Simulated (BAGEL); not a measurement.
**C4H6 (Bicyclo[1.1.0]butane): B3LYP/cc-pVDZ (density fitting with cc-pvqz-jkfit)**

What is the energy change on altering one bond length of C4H6 (Bicyclo[1.1.0]butane) at B3LYP/cc-pVDZ (density fitting with cc-pvqz-jkfit)? 

Program for the calculation: BAGEL 1.2.2.

**Measured values to compare with.**

From NIST CCCBDB, for the gas: dipole moment 0.68 D.

How close the calculation comes is told below.

### 1 The system as given

C4H6 has 10 atoms, charge 0, and is taken as a singlet. SMILES: `C1C2CC12`. The shape is that of a PBE0-D4/def2-TZVP optimisation.

Bond lengths: C1–C2 1.489 Å, C2–C3 1.489 Å, C1–C4 1.489 Å, C2–C4 1.478 Å, C3–C4 1.489 Å, C1–H5 1.086 Å, C1–H6 1.091 Å, C2–H7 1.078 Å, C3–H8 1.091 Å, C3–H9 1.086 Å, C4–H10 1.078 Å. Some angles: C1–C2–C3 98.3°, C1–C2–C4 60.3°, C3–C2–C4 60.3°, C2–C1–C4 59.5°, C2–C3–C4 59.5°, C1–C4–C2 60.3°, C1–C4–C3 98.3°, C2–C4–C3 60.3°, C1–C2–H7 130.1°, C3–C2–H7 130.1°.

### 2 A single-point energy at B3LYP/cc-pVDZ (density fitting with cc-pvqz-jkfit)

File dft.json:

```json
{ "bagel" : [

{
  "title" : "molecule",
  "basis" : "cc-pvdz.json",
  "df_basis" : "cc-pvqz-jkfit",
  "angstrom" : true,
  "geometry" : [
    { "atom" : "C", "xyz" : [   -0.500360,    0.926240,   -0.506260 ] },
    { "atom" : "C", "xyz" : [   -0.480080,   -0.553570,   -0.339790 ] },
    { "atom" : "C", "xyz" : [    0.234320,   -0.614330,    0.965540 ] },
    { "atom" : "C", "xyz" : [    0.762290,    0.222750,   -0.147350 ] },
    { "atom" : "H", "xyz" : [   -0.581140,    1.306650,   -1.520300 ] },
    { "atom" : "H", "xyz" : [   -0.999060,    1.537560,    0.247130 ] },
    { "atom" : "H", "xyz" : [   -0.700790,   -1.335320,   -1.047900 ] },
    { "atom" : "H", "xyz" : [   -0.206710,   -0.123920,    1.834450 ] },
    { "atom" : "H", "xyz" : [    0.771970,   -1.530770,    1.190450 ] },
    { "atom" : "H", "xyz" : [    1.699560,    0.164700,   -0.675970 ] }
  ]
},
{ "title" : "ks", "xc_func" : "b3lyp" },
{ "title" : "print", "file" : "orbitals.molden", "orbitals" : true }

]}
```

The basis set cc-pVDZ is read from a file made from the Basis Set Exchange's data (not shown).

Launch:

```
BAGEL_NUM_THREADS=1 BAGEL dft.json > dft.out
```

The log of the run:

```text
* using 1 threads per process

  ===============================================================
  ===============================================================

  *** Geometry ***

  { "atom" : "C", "xyz" : [     -0.945543,      1.750340,     -0.956693 ] },
  { "atom" : "C", "xyz" : [     -0.907220,     -1.046096,     -0.642110 ] },
  { "atom" : "C", "xyz" : [      0.442801,     -1.160915,      1.824606 ] },
  { "atom" : "C", "xyz" : [      1.440519,      0.420936,     -0.278451 ] },
  { "atom" : "H", "xyz" : [     -1.098195,      2.469211,     -2.872951 ] },
  { "atom" : "H", "xyz" : [     -1.887950,      2.905567,      0.467008 ] },
  { "atom" : "H", "xyz" : [     -1.324301,     -2.523389,     -1.980244 ] },
  { "atom" : "H", "xyz" : [     -0.390625,     -0.234175,      3.466608 ] },
  { "atom" : "H", "xyz" : [      1.458812,     -2.892736,      2.249624 ] },
  { "atom" : "H", "xyz" : [      3.211703,      0.311238,     -1.277398 ] },

  Number of auxiliary basis functions:      730

  Since a DF basis is specified, we compute 2- and 3-index integrals:
    o Being stored without compression. Storage requirement is 0.043 GB

  Number of basis functions:       86
  Number of electrons      :       30

    * METHOD: MOLECULE                             0.64

  *** Kohn-Sham DFT ***

    * Removing 20292 points whose weight is below 1.00e-10
    * Grid points: 128768

  === Nuclear Repulsion ===
   116.9673174099

       - DIIS with orbital gradients will be used.

  === KS iteration (b3lyp / cc-pvdz.json) ===
      0       -127.58335901          0.13904730           0.47
      1       -130.25695993          0.13842825           0.47
      2       -130.03943882          0.15343716           0.47
      3       -153.38316903          0.05866853           0.47
      4       -154.88894843          0.04322987           0.47
      5       -155.70091725          0.02504937           0.46
      6       -155.71302587          0.02380918           0.46
      7       -155.92223384          0.00796164           0.47
      8       -155.95141746          0.00199758           0.48
      9       -155.95307731          0.00062089           0.47
     10       -155.95324427          0.00008052           0.47
     11       -155.95324804          0.00000967           0.47
     12       -155.95324807          0.00000638           0.47
     13       -155.95324809          0.00000144           0.47
     14       -155.95324809          0.00000036           0.47
     15       -155.95324809          0.00000011           0.47
     16       -155.95324809          0.00000003           0.48
     17       -155.95324809          0.00000002           0.47
     18       -155.95324809          0.00000000           0.47
    * SCF iteration converged.

    * Permanent dipole moment:
           (   -0.123767,     0.145121,     0.213701) a.u.

    * METHOD: KS                                   9.66

    * METHOD: PRINT                                0.01

  ===============================================================
```

It took 11 s on 1 thread of Arm Neoverse V2, shared host; peak memory 0.51 GiB.

### 3 The distorted shape

File dft.json:

```json
{ "bagel" : [

{
  "title" : "molecule",
  "basis" : "cc-pvdz.json",
  "df_basis" : "cc-pvqz-jkfit",
  "angstrom" : "true",
  "geometry" : [
    { "atom" : "C", "xyz" : [   -0.435736,    0.621911,    0.304974 ] },
    { "atom" : "C", "xyz" : [   -0.415456,   -0.857899,    0.471444 ] },
    { "atom" : "C", "xyz" : [    0.298944,   -0.918659,    1.776774 ] },
    { "atom" : "C", "xyz" : [    0.826914,   -0.081579,    0.663884 ] },
    { "atom" : "H", "xyz" : [   -0.581140,    1.306650,   -1.520300 ] },
    { "atom" : "H", "xyz" : [   -0.934436,    1.233231,    1.058364 ] },
    { "atom" : "H", "xyz" : [   -0.636166,   -1.639649,   -0.236666 ] },
    { "atom" : "H", "xyz" : [   -0.142086,   -0.428249,    2.645684 ] },
    { "atom" : "H", "xyz" : [    0.836594,   -1.835099,    2.001684 ] },
    { "atom" : "H", "xyz" : [    1.764184,   -0.139629,    0.135264 ] }
  ]
},
{
  "title" : "ks",
  "xc_func" : "b3lyp"
},
{
  "title" : "print",
  "file" : "orbitals.molden",
  "orbitals" : "true"
}

]}
```

The basis set cc-pVDZ is read from a file made from the Basis Set Exchange's data (not shown).

Launch:

```
BAGEL_NUM_THREADS=1 BAGEL dft.json > dft.out
```

The log of the run:

```text
* using 1 threads per process

  ===============================================================
  ===============================================================

  *** Geometry ***

  { "atom" : "C", "xyz" : [     -0.823422,      1.175241,      0.576317 ] },
  { "atom" : "C", "xyz" : [     -0.785098,     -1.621194,      0.890900 ] },
  { "atom" : "C", "xyz" : [      0.564922,     -1.736014,      3.357616 ] },
  { "atom" : "C", "xyz" : [      1.562641,     -0.154162,      1.254559 ] },
  { "atom" : "H", "xyz" : [     -1.098195,      2.469211,     -2.872951 ] },
  { "atom" : "H", "xyz" : [     -1.765828,      2.330469,      2.000018 ] },
  { "atom" : "H", "xyz" : [     -1.202180,     -3.098488,     -0.447234 ] },
  { "atom" : "H", "xyz" : [     -0.268504,     -0.809273,      4.999618 ] },
  { "atom" : "H", "xyz" : [      1.580934,     -3.467835,      3.782635 ] },
  { "atom" : "H", "xyz" : [      3.333825,     -0.263861,      0.255612 ] },

  Number of auxiliary basis functions:      730

  Since a DF basis is specified, we compute 2- and 3-index integrals:
    o Being stored without compression. Storage requirement is 0.043 GB

  Number of basis functions:       86
  Number of electrons      :       30

    * METHOD: MOLECULE                             0.63

  *** Kohn-Sham DFT ***

    * Removing 19446 points whose weight is below 1.00e-10
    * Grid points: 129614

  === Nuclear Repulsion ===
   114.5470828151

       - DIIS with orbital gradients will be used.

  === KS iteration (b3lyp / cc-pvdz.json) ===
      0       -127.45633580          0.13753921           0.45
      1       -127.47190632          0.13631226           0.46
      2       -129.83721336          0.14019971           0.46
      3       -152.40113667          0.06083011           0.46
      4       -154.89523977          0.04410222           0.46
      5       -155.74751049          0.01251500           0.46
      6       -155.77879028          0.01091010           0.46
      7       -155.80728946          0.00667228           0.46
      8       -155.82509707          0.00206414           0.46
      9       -155.82854548          0.00050631           0.46
     10       -155.82873265          0.00025417           0.46
     11       -155.82876262          0.00001431           0.46
     12       -155.82876267          0.00001049           0.46
     13       -155.82876273          0.00000559           0.48
     14       -155.82876274          0.00000111           0.48
     15       -155.82876274          0.00000023           0.48
     16       -155.82876274          0.00000010           0.48
     17       -155.82876274          0.00000004           0.48
     18       -155.82876274          0.00000002           0.48
     19       -155.82876274          0.00000000           0.47
    * SCF iteration converged.

    * Permanent dipole moment:
           (   -0.224211,     0.413771,    -0.221810) a.u.

    * METHOD: KS                                  10.02

    * METHOD: PRINT                                0.01

  ===============================================================
```

Run time: 11 s. Hardware: 1 thread of Arm Neoverse V2, shared host; peak memory 0.51 GiB.

### 4 What came out

Level: B3LYP/cc-pVDZ (density fitting with cc-pvqz-jkfit).

```
                                                         quantity          value
                                        first shape: total energy  -155.95325 Eh
                                       first shape: dipole moment         0.73 D
                                         first shape: HOMO energy       -6.69 eV
                                         first shape: LUMO energy        1.91 eV
                                       first shape: HOMO–LUMO gap        8.59 eV
                                    distorted shape: total energy  -155.82876 Eh
                                   distorted shape: dipole moment         1.32 D
                                     distorted shape: HOMO energy       -6.91 eV
                                     distorted shape: LUMO energy       -1.86 eV
                                   distorted shape: HOMO–LUMO gap        5.05 eV
energy change with the C1–H5 bond stretched from 1.086 to 1.955 Å       3.387 eV
```

In words: With the C1–H5 bond stretched from 1.086 to 1.955 Å the energy rises by 3.39 eV (78 kcal/mol). The first shape isn't relaxed at this level, so the change isn't measured from a minimum. A restricted reference can't describe the breaking bond well at this length. The measured dipole moment is 0.68 D (NIST CCCBDB); the computed value is 0.05 D (7 %) too high.
